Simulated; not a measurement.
# O₂ (triplet): one geometry, many settings at distance O1–O2 = 1.288 Å

Aim: run O₂ (triplet) at one geometry under a spread of methods and options, and see what each costs and gives.

Method: the settings change from run to run; program: unnamed code, Gaussian basis.

24 further runs of the same task are left out: 4 for a known fault of the program, 18 that didn't finish, 2 set aside as unsound or not needed.

### 1 The geometry

The geometry derives from a PBE0/def2-TZVP stationary point (not a proven minimum). One bond is set to the value named and the two fragments are kept rigid.

2 atoms, charge 0, spin multiplicity 3.

Atoms are counted from 1 here; the program's logs count them from 0.

Bond lengths: O1–O2 1.288 Å.

Geometry (Å):

```
atom   x (Å)   y (Å)   z (Å)
  O1  0.0000  0.0000  0.0000
  O2  0.0000  0.0000  1.2880
```

### 2 FCI/STO-3G

in.yaml

```yaml
crystal:
  periodic: [false, false, false]
  atoms:
    - {symbol: O, position_ang: [0.000000, 0.000000, 0.000000]}
    - {symbol: O, position_ang: [0.000000, 0.000000, 1.288000]}
basis:
  gaussian: {orbitals: STO-3G}
magnetization: {spin_polarized: false, initial_magnetization: 2}
correlation: {method: fci, electrons: outside_noble_gas}
```

Run with:

```
dft run in.yaml --threads 1 --pin off --events-out ev --progress --plain --max-ram 2393MiB
```

The log of the run:

```text
Functional definition: HF
  name "HF"
  cite "Fock, Z. Phys. 61, 126 (1930) doi:10.1007/BF01340294"
  parent pbe
  exchange = exact_x
  correlation = 0
149 factors; integrals over basis functions are off by at most 4.9e-8 eV
mean field evaluation 1: about -4016.8378 eV, gradient 5.4e0 eV
mean field evaluation 2: about -4016.9233 eV, gradient 5.6e0 eV
mean field evaluation 4: about -4017.0066 eV, gradient 1.4e-1 eV
mean field evaluation 8: about -4017.0066 eV, gradient 1.5e-5 eV
mean field evaluation 16: about -4017.4254 eV, gradient 8.5e-2 eV
mean field evaluation 32: about -4016.9106 eV, gradient 3.1e-1 eV
mean field -4017.42566439 eV, -147.6376700573 hartree, gradient 8.3e-6 eV, S^2 2.000000; 2 other end points of the search recorded, 0 dependent functions left out
2 core orbitals not correlated: weight in the atoms' cores, before any rotation towards them, 1.000 or more for the frozen orbitals, at most 0.000 for the correlated occupied ones
reference -4017.00656687 eV, -147.6222685078 hartree; 7, 5 occupied and 1, 3 virtual orbitals, 149 factors
state -4020.64029303 eV, -147.7558054810 hartree
Total energy: -4020.64029303 eV, -147.7558054810 hartree
```

Run time: 0.09 s. Hardware: 1 thread of Arm Neoverse V1, shared host.

From the report: 96 determinants, symmetry B1g.

### 3 CCSDT(Q) on UHF/6-31G

in.yaml

```yaml
crystal:
  periodic: [false, false, false]
  atoms:
    - {symbol: O, position_ang: [0.000000, 0.000000, 0.000000]}
    - {symbol: O, position_ang: [0.000000, 0.000000, 1.288000]}
basis:
  gaussian: {orbitals: 6-31G}
magnetization: {spin_polarized: true, initial_magnetization: 2}
correlation: {method: ccsdt_q, electrons: outside_noble_gas, diis_vectors: 1}
output: {forces: true}
```

Launched as before.

The log of the run (excerpt; [...] marks lines left out):

```text
Functional definition: HF
  name "HF"
  cite "Fock, Z. Phys. 61, 126 (1930) doi:10.1007/BF01340294"
  parent pbe
[...]
273 factors; integrals over basis functions are off by at most 2.5e-8 eV
[...]
mean field -4069.11760901 eV, -149.5373139842 hartree, gradient 7.9e-6 eV, S^2 2.025881; 4 other end points of the search recorded, 0 dependent functions left out
determinant -4069.11760901 eV, -149.5373139842 hartree, with singles and doubles -4075.83106004 eV, -149.7840287591 hartree
determinant -4069.02742620 eV, -149.5339998269 hartree, with singles and doubles -4075.80882863 eV, -149.7832117698 hartree
determinant -4066.12824162 eV, -149.4274567587 hartree, with singles and doubles -4070.88321041 eV, -149.6021986390 hartree
determinant -4069.11760901 eV, -149.5373139842 hartree, with singles and doubles -4075.83104237 eV, -149.7840281097 hartree
determinant -4069.02742620 eV, -149.5339998269 hartree, with singles and doubles -4075.80892805 eV, -149.7832154232 hartree
2 core orbitals not correlated: weight in the atoms' cores, before any rotation towards them, 1.000 or more for the frozen orbitals, at most 0.000 for the correlated occupied ones
reference -4069.02742620 eV, -149.5339998269 hartree; 7, 5 occupied and 9, 11 virtual orbitals, 273 factors
second order -7.08808884 eV of doubles, -0.00000000 eV of singles
cycle   1  -6.35560781 eV  change    7.3e-1 eV  update   9.7e-2
[...]
cycle  23  -6.98352963 eV  change    7.9e-7 eV  update   2.1e-7
perturbative correction -0.07680599 eV, -0.0028225682 hartree
[...]
Total energy: -4076.08776182 eV, -149.7934623755 hartree
Atom 0 at     0.000000     0.000000     0.000000 Å, force    -0.000000     0.000000    -0.056317 eV/Å
Atom 1 at     0.000000     0.000000     1.288000 Å, force    -0.000000     0.000000     0.056317 eV/Å
Dipole moment:    -0.000000     0.000000    -0.000000 e Å
```

Wall time 14 s (1 thread of Arm Neoverse V1, shared host).

From the report: ⟨S²⟩ of the determinant 2.037 (pure triplet: 2.00); correlation -7.0603 eV; T1 0.014; largest double amplitude 0.14.

### 4 BCCD on ROHF/def2-mTZVP

in.yaml

```yaml
crystal:
  periodic: [false, false, false]
  atoms:
    - {symbol: O, position_ang: [0.000000, 0.000000, 0.000000]}
    - {symbol: O, position_ang: [0.000000, 0.000000, 1.288000]}
basis:
  gaussian: {orbitals: def2-mTZVP}
magnetization: {spin_polarized: false, initial_magnetization: 2}
correlation: {method: bccd, electrons: valence, diis_vectors: 1}
```

The command is unchanged.

The log of the run (excerpt; [...] marks lines left out):

```text
Functional definition: HF
  name "HF"
  cite "Fock, Z. Phys. 61, 126 (1930) doi:10.1007/BF01340294"
  parent pbe
[...]
422 factors; integrals over basis functions are off by at most 1.2e-3 eV
[...]
mean field -4071.89510864 eV, -149.6393852128 hartree, gradient 7.6e-6 eV, S^2 2.000000; 4 other end points of the search recorded, 0 dependent functions left out
determinant -4071.89510864 eV, -149.6393852128 hartree, with singles and doubles -4082.64404119 eV, -150.0344011981 hartree
determinant -4071.64873411 eV, -149.6303311160 hartree, with singles and doubles -4082.65436424 eV, -150.0347805634 hartree
determinant -4069.10325893 eV, -149.5367866284 hartree, with singles and doubles -4077.86815688 eV, -149.8588906871 hartree
determinant -4071.89510864 eV, -149.6393852128 hartree, with singles and doubles -4082.67796117 eV, -150.0356477344 hartree
determinant -4071.64873411 eV, -149.6303311160 hartree, with singles and doubles -4082.65920320 eV, -150.0349583919 hartree
2 core orbitals not correlated: weight in the atoms' cores, before any rotation towards them, 1.000 or more for the frozen orbitals, at most 0.000 for the correlated occupied ones
reference -4071.64873411 eV, -149.6303311160 hartree; 7, 5 occupied and 39, 41 virtual orbitals, 422 factors
second order -11.34094798 eV of doubles, -0.38037524 eV of singles
cycle   1  -11.01241254 eV  change   -1.9e-3 eV  update   2.8e-3
[...]
cycle   9  -11.01184595 eV  change    1.3e-5 eV  update   1.6e-6
Total energy: -4082.66058006 eV, -150.0350089906 hartree
```

It took 3.2 s on 1 thread of Arm Neoverse V1, shared host.

From the report: correlation -11.0118 eV; largest double amplitude 0.10.

### 5 BCCD(T)/aug-cc-pVDZ

in.yaml

```yaml
crystal:
  periodic: [false, false, false]
  atoms:
    - {symbol: O, position_ang: [0.000000, 0.000000, 0.000000]}
    - {symbol: O, position_ang: [0.000000, 0.000000, 1.288000]}
basis:
  gaussian: {orbitals: aug-cc-pVDZ}
magnetization: {spin_polarized: false, initial_magnetization: 2}
hamiltonian: {xc: {name: PBE0}}
correlation: {method: bccd_t, electrons: outside_noble_gas}
```

The command is unchanged.

The log of the run (excerpt; [...] marks lines left out):

```text
Functional definition: PBE0
  name "PBE0"
  cite "Adamo & Barone, J. Chem. Phys. 110, 6158 (1999) doi:10.1063/1.478522"
  cite "Perdew, Burke & Ernzerhof, Phys. Rev. Lett. 77, 3865 (1996) doi:10.1103/PhysRevLett.77.3865"
  parent pbe
[...]
442 factors; integrals over basis functions are off by at most 1.3e-3 eV
[...]
mean field -4086.62024397 eV, -150.1805239550 hartree, gradient 4.5e-7 eV, S^2 2.000000; 0 other end points of the search recorded, 0 dependent functions left out
[...]
2 core orbitals not correlated: weight in the atoms' cores, before any rotation towards them, 1.000 or more for the frozen orbitals, at most 0.000 for the correlated occupied ones
reference -4070.56867967 eV, -149.5906398472 hartree; 7, 5 occupied and 37, 39 virtual orbitals, 442 factors
second order -11.47367522 eV of doubles, -0.51386634 eV of singles
cycle   1  -10.55342641 eV  change     1.4e0 eV  update   1.1e-1
[...]
cycle  10  -11.11255603 eV  change    1.9e-6 eV  update   1.4e-6
perturbative correction -0.43802194 eV, -0.0160970094 hartree
Total energy: -4082.11925764 eV, -150.0151157583 hartree
```

Run time: 2.1 s. Hardware: 1 thread of Arm Neoverse V1, shared host.

From the report: correlation -11.5506 eV; largest double amplitude 0.10.

### 6 CCSD(T) on UHF/def2-SVPD

in.yaml

```yaml
crystal:
  periodic: [false, false, false]
  atoms:
    - {symbol: O, position_ang: [0.000000, 0.000000, 0.000000]}
    - {symbol: O, position_ang: [0.000000, 0.000000, 1.288000]}
basis:
  gaussian: {orbitals: def2-SVPD}
magnetization: {spin_polarized: true, initial_magnetization: 2}
correlation: {method: ccsd_t, electrons: outside_noble_gas}
accuracy: high
scf: {lower_state_search: full}
output: {forces: true}
```

Launched as before.

The log of the run (excerpt; [...] marks lines left out):

```text
Functional definition: HF
  name "HF"
  cite "Fock, Z. Phys. 61, 126 (1930) doi:10.1007/BF01340294"
  parent pbe
[...]
790 factors; integrals over basis functions are off by at most 3.1e-9 eV
[...]
mean field -4067.53508735 eV, -149.4791573858 hartree, gradient 3.0e-8 eV, S^2 2.041970; 11 other end points of the search recorded, 0 dependent functions left out
determinant -4067.53508735 eV, -149.4791573858 hartree, with singles and doubles -4077.60181392 eV, -149.8491027636 hartree
determinant -4067.47834841 eV, -149.4770722682 hartree, with singles and doubles -4077.60694683 eV, -149.8492913948 hartree
determinant -4064.49841659 eV, -149.3675617938 hartree, with singles and doubles -4072.75840815 eV, -149.6711108846 hartree
determinant -4067.53508735 eV, -149.4791573858 hartree, with singles and doubles -4077.64261771 eV, -149.8506022754 hartree
determinant -4067.47834841 eV, -149.4770722682 hartree, with singles and doubles -4077.64276380 eV, -149.8506076440 hartree
2 core orbitals not correlated: weight in the atoms' cores, before any rotation towards them, 1.000 or more for the frozen orbitals, at most 0.000 for the correlated occupied ones
reference -4067.47834841 eV, -149.4770722682 hartree; 7, 5 occupied and 37, 39 virtual orbitals, 790 factors
second order -10.15262970 eV of doubles, -0.00000000 eV of singles
cycle   1  -10.16441716 eV  change   -1.8e-6 eV  update   1.9e-6
[...]
cycle  12  -10.16441631 eV  change  -9.6e-10 eV  update   1.3e-9
perturbative correction -0.37771235 eV, -0.0138806727 hartree
[...]
Total energy: -4078.02047707 eV, -149.8644883506 hartree
Atom 0 at     0.000000     0.000000     0.000000 Å, force     0.000000     0.000000     4.324501 eV/Å
Atom 1 at     0.000000     0.000000     1.288000 Å, force    -0.000000    -0.000000    -4.324501 eV/Å
Dipole moment:    -0.000000    -0.000000     0.000000 e Å
```

It took 13 s on 1 thread of Arm Neoverse V1, shared host.

From the report: ⟨S²⟩ of the determinant 2.056 (pure triplet: 2.00); correlation -10.5421 eV; T1 0.020; largest double amplitude 0.10.

### 7 All runs side by side

Where basis and cores are those of an earlier FCI/6-31G run (-4076.0895 eV), and the state is the same kind, the miss against it is given.

```
                                 level         correlated  functions  energy (eV)  from FCI (meV)    time
                            FCI/STO-3G  outside noble gas         10   -4020.6403                  0.09 s
                 CCSDT(Q) on UHF/6-31G  outside noble gas         18   -4076.0878             1.7    14 s
               BCCD on ROHF/def2-mTZVP            valence         48   -4082.6606                   3.2 s
BCCD(T)/aug-cc-pVDZ (on PBE0 orbitals)  outside noble gas         46   -4082.1193                   2.1 s
              CCSD(T) on UHF/def2-SVPD  outside noble gas         46   -4078.0205                    13 s
```

### 8 What came out

```
quantity                        value
    runs                            5
quickest           FCI/STO-3G, 0.09 s
 slowest  CCSDT(Q) on UHF/6-31G, 14 s
```

**Reading.** Total energies in different bases, with other cores or another treatment of relativity can't be set against each other. CCSDT(Q) on UHF/6-31G took 156 times as long as FCI/STO-3G; the jobs differ in more than the method.
